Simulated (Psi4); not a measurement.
# B3LYP/6-31G(d) (spherical functions) run of C2H4O (SMILES C1CO1)

What is the vertical electron affinity of C2H4O at B3LYP/6-31G* (spherical functions)? 

The results are computed with Psi4 1.11.

1 further run of the same task is left out (set aside as unsound or not needed). Runs told in other sessions of the task aren't counted.

**Experimental background.**

NIST CCCBDB quotes, for the gas: dipole moment 1.89 D.

The runs below are set against these values where they give the same quantity.

## Step 1: The structure to begin with

C2H4O has 7 atoms, charge 0, and is taken as a singlet. SMILES: `C1CO1`. The coordinates come from a PBE0-D4/def2-TZVP relaxation.

Bond lengths: C1–C2 1.458 Å, C1–O3 1.416 Å, C2–O3 1.416 Å, C1–H4 1.087 Å, C1–H5 1.087 Å, C2–H6 1.087 Å, C2–H7 1.087 Å. Some angles: C1–C2–O3 59.0°, C2–C1–O3 59.0°, C1–O3–C2 62.0°, C1–C2–H6 119.5°, C1–C2–H7 119.5°, O3–C2–H6 115.3°, O3–C2–H7 115.3°, C2–C1–H4 119.5°, C2–C1–H5 119.5°, O3–C1–H4 115.3°.

## Step 2: Energy and forces at B3LYP/6-31G(d) (spherical functions)

The input, input.json:

```json
{
 "schema_name": "qcschema_input",
 "schema_version": 1,
 "molecule": {
  "schema_name": "qcschema_molecule",
  "schema_version": 2,
  "symbols": ["C", "C", "O", "H", "H", "H", "H"],
  "geometry": [-1.14233944, -0.51570626, -0.57390982, 1.22832198, 0.31029303, 0.56124866, -0.64231791, 2.07983257, -0.16308336, -1.17011842, -1.10492287, -2.54149267, -2.60479849, -1.32866644, 0.61775147, 1.50611172, 0.10355699, 2.5860902, 2.9407918, 0.32730056, -0.57315393],
  "molecular_charge": 0,
  "molecular_multiplicity": 1,
  "fix_symmetry": "c1",
  "fix_com": true,
  "fix_orientation": true
 },
 "driver": "gradient",
 "model": {
  "method": "b3lyp",
  "basis": "6-31G*"
 },
 "keywords": {
  "puream": true,
  "e_convergence": 1e-09,
  "d_convergence": 1e-08,
  "scf_type": "pk",
  "dft_radial_points": 99,
  "dft_spherical_points": 590,
  "scf_properties": ["DIPOLE", "WIBERG_LOWDIN_INDICES", "LOWDIN_CHARGES"]
 }
}
```

On the command line:

```
$ psi4 --qcschema input.json -n 1 --memory 1600MB
```

stdout (excerpt; [...] marks lines left out):

```text
[...]
  Running in c1 symmetry.
[...]
  Nuclear repulsion =   75.707398170660454
[...]
  Multiplicity = 1
[...]
  Nalpha       = 12
  Nbeta        = 12
[...]
    Number of basis functions: 50
[...]
   @RKS iter   1:  -153.64445328847717   -1.67622e-01   1.03541e-02 DIIS/ADIIS
[...]
   @RKS iter   9:  -153.78299972382749   -4.57590e-12   6.68004e-09 DIIS
[...]
    Orbital Energies [Eh]
    ---------------------
    Doubly Occupied:
       1A    -19.151532     2A    -10.230325     3A    -10.230061
       4A     -1.078158     5A     -0.673326     6A     -0.633982
       7A     -0.513876     8A     -0.481729     9A     -0.395508
      10A     -0.386226    11A     -0.311742    12A     -0.266772
[...]
  @RKS Final Energy:  -153.78299972382749
   => Energetics <=
    Nuclear Repulsion Energy =             75.7073981706604542
    One-Electron Energy =                -358.0953348941837930
    Two-Electron Energy =                 145.5544668391171967
    DFT Exchange-Correlation Energy =     -16.9495298394213307
    Empirical Dispersion Energy =           0.0000000000000000
    VV10 Nonlocal Energy =                  0.0000000000000000
    Total Energy =                       -153.7829997238274871
[...]
 Multipole Moments:
 ------------------------------------------------------------------------------------
     Multipole            Electronic (a.u.)      Nuclear  (a.u.)        Total (a.u.)
 ------------------------------------------------------------------------------------
 L = 1.  Multiply by 2.5417464519 to convert [e a0] to [Debye]
 Dipole X            :          4.1745461           -3.9506614            0.2238847
 Dipole Y            :        -14.1165032           13.4034494           -0.7130538
 Dipole Z            :          1.3426279           -1.2914388            0.0511892
 Magnitude           :                                                    0.7491265
[...]
  -Total Gradient:
     Atom            X                  Y                   Z
    ------   -----------------  -----------------  -----------------
       1        0.005866914913     0.006913215568     0.003117347882
       2       -0.008649325050     0.001883783235    -0.003794122142
       3        0.004041586159    -0.012838941766     0.000918079499
       4        0.000785619328     0.001529703174     0.002249488686
       5        0.002103406760     0.001721167858    -0.000673854306
       6       -0.001409843200     0.000492885156    -0.002352236763
       7       -0.002736493307     0.000292248864     0.000535713982
[...]
```

The result, in JSON:

```text
{
 "driver": "gradient",
 "model": {
  "method": "b3lyp",
  "basis": "6-31G*"
 },
 "success": true,
 "return_result": [0.005866914913059407, 0.006913215568040781, 0.003117347882172543, -0.008649325049636475, 0.0018837832353817696, -0.0037941221419621543, 0.004041586158766347, -0.012838941766078638, 0.000918079498690369, 0.0007856193279359609, 0.0015297031740272443, 0.0022494886859667773, 0.0021034067597206774, 0.0017211678584835577, -0.0006738543060373914, -0.0014098432003930052, 0.0004928851559662314, -0.002352236763187965, -0.002736493307217591, 0.00029224886413538407, 0.0005357139824028884],
 "properties": {
  "calcinfo_nbasis": 50,
  "calcinfo_nmo": 50,
  "calcinfo_nalpha": 12,
  "calcinfo_nbeta": 12,
  "calcinfo_natom": 7,
  "nuclear_repulsion_energy": 75.70739817066045,
  "return_energy": -153.7829997238275,
  "return_gradient": [0.005866914913059407, 0.006913215568040781, 0.003117347882172543, -0.008649325049636475, 0.0018837832353817696, -0.0037941221419621543, 0.004041586158766347, -0.012838941766078638, 0.000918079498690369, 0.0007856193279359609, 0.0015297031740272443, 0.0022494886859667773, 0.0021034067597206774, 0.0017211678584835577, -0.0006738543060373914, -0.0014098432003930052, 0.0004928851559662314, -0.002352236763187965, -0.002736493307217591, 0.00029224886413538407, 0.0005357139824028884],
  "scf_one_electron_energy": -358.0953348941838,
  "scf_two_electron_energy": 145.5544668391172,
  "scf_xc_energy": -16.94952983942133,
  "scf_dipole_moment": [0.2238847116251219, -0.7130538167690865, 0.05118916291192943],
  "scf_total_energy": -153.7829997238275,
  "scf_total_gradient": [0.005866914913059407, 0.006913215568040781, 0.003117347882172543, -0.008649325049636475, 0.0018837832353817696, -0.0037941221419621543, 0.004041586158766347, -0.012838941766078638, 0.000918079498690369, 0.0007856193279359609, 0.0015297031740272443, 0.0022494886859667773, 0.0021034067597206774, 0.0017211678584835577, -0.0006738543060373914, -0.0014098432003930052, 0.0004928851559662314, -0.002352236763187965, -0.002736493307217591, 0.00029224886413538407, 0.0005357139824028884],
  "scf_iterations": 9
 }
}
```

It took 16 s on 1 thread of Intel Xeon Platinum 8259CL at 2.50GHz (Skylake/Cascade Lake), shared host; peak memory 0.79 GiB.

## Step 3: The doublet anion, same level

The input, c2h4o.json:

```json
{
 "schema_name": "qcschema_input",
 "schema_version": 1,
 "molecule": {
  "schema_name": "qcschema_molecule",
  "schema_version": 2,
  "symbols": ["C", "C", "O", "H", "H", "H", "H"],
  "geometry": [-1.14233944, -0.51570626, -0.57390982, 1.22832198, 0.31029303, 0.56124866, -0.64231791, 2.07983257, -0.16308336, -1.17011842, -1.10492287, -2.54149267, -2.60479849, -1.32866644, 0.61775147, 1.50611172, 0.10355699, 2.5860902, 2.9407918, 0.32730056, -0.57315393],
  "molecular_charge": -1,
  "molecular_multiplicity": 2,
  "fix_symmetry": "c1",
  "fix_com": true,
  "fix_orientation": true
 },
 "driver": "gradient",
 "model": {
  "method": "b3lyp",
  "basis": "6-31G*"
 },
 "keywords": {
  "reference": "uks",
  "puream": true,
  "e_convergence": 1e-09,
  "d_convergence": 1e-08,
  "scf_type": "pk",
  "dft_radial_points": 99,
  "dft_spherical_points": 590,
  "maxiter": 100,
  "scf_properties": ["DIPOLE", "LOWDIN_CHARGES", "MULLIKEN_CHARGES"]
 }
}
```

On the command line:

```
$ psi4 --qcschema c2h4o.json -n 1 --memory 1600MB
```

stdout (excerpt; [...] marks lines left out):

```text
[...]
  Running in c1 symmetry.
[...]
  Nuclear repulsion =   75.707398170660454
[...]
  Multiplicity = 2
[...]
  Nalpha       = 13
  Nbeta        = 12
[...]
    Number of basis functions: 50
[...]
   @UKS iter   1:  -153.21204725634286    2.64784e-01   1.62788e-02 DIIS/ADIIS
[...]
   @UKS iter  15:  -153.59777682056028   -2.84217e-12   7.72573e-09 DIIS
[...]
   @S^2 Observed:                7.516892587E-01
[...]
  @UKS Final Energy:  -153.59777682056028
   => Energetics <=
    Nuclear Repulsion Energy =             75.7073981706604542
    One-Electron Energy =                -363.6157815656976595
    Two-Electron Energy =                 151.4703898624250371
    DFT Exchange-Correlation Energy =     -17.1597832879481160
    Empirical Dispersion Energy =           0.0000000000000000
    VV10 Nonlocal Energy =                  0.0000000000000000
    Total Energy =                       -153.5977768205602842
  UHF NO Occupations:
  HONO-2 :   11  A 1.9997849
  HONO-1 :   12  A 1.9996191
[...]
 Multipole Moments:
 ------------------------------------------------------------------------------------
     Multipole            Electronic (a.u.)      Nuclear  (a.u.)        Total (a.u.)
 ------------------------------------------------------------------------------------
 L = 1.  Multiply by 2.5417464519 to convert [e a0] to [Debye]
 Dipole X            :          4.0274625           -3.9506614            0.0768011
 Dipole Y            :        -13.6825271           13.4034494           -0.2790777
 Dipole Z            :          1.3248391           -1.2914388            0.0334003
 Magnitude           :                                                    0.2913732
[...]
  -Total Gradient:
     Atom            X                  Y                   Z
    ------   -----------------  -----------------  -----------------
       1        0.002922311734    -0.006222736506     0.000865454987
       2        0.001153043986    -0.006811744437     0.000051226215
       3        0.007686559230    -0.024453662579     0.001750068579
       4       -0.012156698524     0.009049566130     0.035058760904
       5        0.017780505742     0.013707192562    -0.030874756180
       6        0.006279112857     0.009694618706    -0.036379590627
       7       -0.023662961060     0.005030801556     0.029529254929
[...]
```

The result, in JSON:

```text
{
 "driver": "gradient",
 "model": {
  "method": "b3lyp",
  "basis": "6-31G*"
 },
 "success": true,
 "return_result": [0.0029223117339264304, -0.006222736505726495, 0.0008654549865455483, 0.0011530439861488773, -0.006811744436514736, 5.122621466079058e-05, 0.007686559230228068, -0.024453662579097923, 0.0017500685790635163, -0.012156698523913361, 0.009049566130440681, 0.03505876090421309, 0.01778050574220348, 0.013707192562166778, -0.030874756180424803, 0.006279112856985361, 0.009694618706451491, -0.036379590626960515, -0.02366296105984629, 0.005030801555649167, 0.02952925492892778],
 "properties": {
  "calcinfo_nbasis": 50,
  "calcinfo_nmo": 50,
  "calcinfo_nalpha": 13,
  "calcinfo_nbeta": 12,
  "calcinfo_natom": 7,
  "nuclear_repulsion_energy": 75.70739817066045,
  "return_energy": -153.59777682056028,
  "return_gradient": [0.0029223117339264304, -0.006222736505726495, 0.0008654549865455483, 0.0011530439861488773, -0.006811744436514736, 5.122621466079058e-05, 0.007686559230228068, -0.024453662579097923, 0.0017500685790635163, -0.012156698523913361, 0.009049566130440681, 0.03505876090421309, 0.01778050574220348, 0.013707192562166778, -0.030874756180424803, 0.006279112856985361, 0.009694618706451491, -0.036379590626960515, -0.02366296105984629, 0.005030801555649167, 0.02952925492892778],
  "scf_one_electron_energy": -363.61578156569766,
  "scf_two_electron_energy": 151.47038986242504,
  "scf_xc_energy": -17.159783287948116,
  "scf_dipole_moment": [0.0768010606742977, -0.2790776815333249, 0.03340029984174153],
  "scf_total_energy": -153.59777682056028,
  "scf_total_gradient": [0.0029223117339264304, -0.006222736505726495, 0.0008654549865455483, 0.0011530439861488773, -0.006811744436514736, 5.122621466079058e-05, 0.007686559230228068, -0.024453662579097923, 0.0017500685790635163, -0.012156698523913361, 0.009049566130440681, 0.03505876090421309, 0.01778050574220348, 0.013707192562166778, -0.030874756180424803, 0.006279112856985361, 0.009694618706451491, -0.036379590626960515, -0.02366296105984629, 0.005030801555649167, 0.02952925492892778],
  "scf_iterations": 15
 }
}
```

It took 39 s on 1 thread of Intel Xeon Platinum 8259CL at 2.50GHz (Skylake/Cascade Lake), shared host; peak memory 0.79 GiB.

## Step 4: Summary of results

Level: B3LYP/6-31G* (spherical functions).

```
                                         quantity          value
                      singlet C2H4O: total energy  -153.78300 Eh
                     singlet C2H4O: dipole moment         1.90 D
                       singlet C2H4O: HOMO energy       -7.26 eV
                       singlet C2H4O: LUMO energy        2.90 eV
                     singlet C2H4O: HOMO–LUMO gap       10.16 eV
          singlet C2H4O: largest force on an atom     0.694 eV/Å
                      doublet anion: total energy  -153.59778 Eh
doublet anion: HOMO energy (highest over α and β)        7.22 eV
 doublet anion: LUMO energy (lowest over α and β)        9.10 eV
                              doublet anion: ⟨S²⟩          0.752
          doublet anion: largest force on an atom     1.964 eV/Å
vertical electron affinity (to the doublet anion)      -5.040 eV
```

The anion lies 5.04 eV (116 kcal/mol) above the neutral: the electron isn't bound at this level, and such a value depends on the basis. Without diffuse functions anions come out too high. The largest force (singlet C2H4O) is 0.69 eV/Å: the shape isn't a stationary point for this species at this level. At B3LYP/6-31G*: Experiment gives 1.89 D for the dipole moment (NIST CCCBDB), so the computed value is 0.01 D (0.7 %) too high. The HOMO (doublet anion) lies at positive energy, 7.22 eV, from the functional's self-interaction, a short basis or an electron that isn't bound; only total energies against the neutral tell.
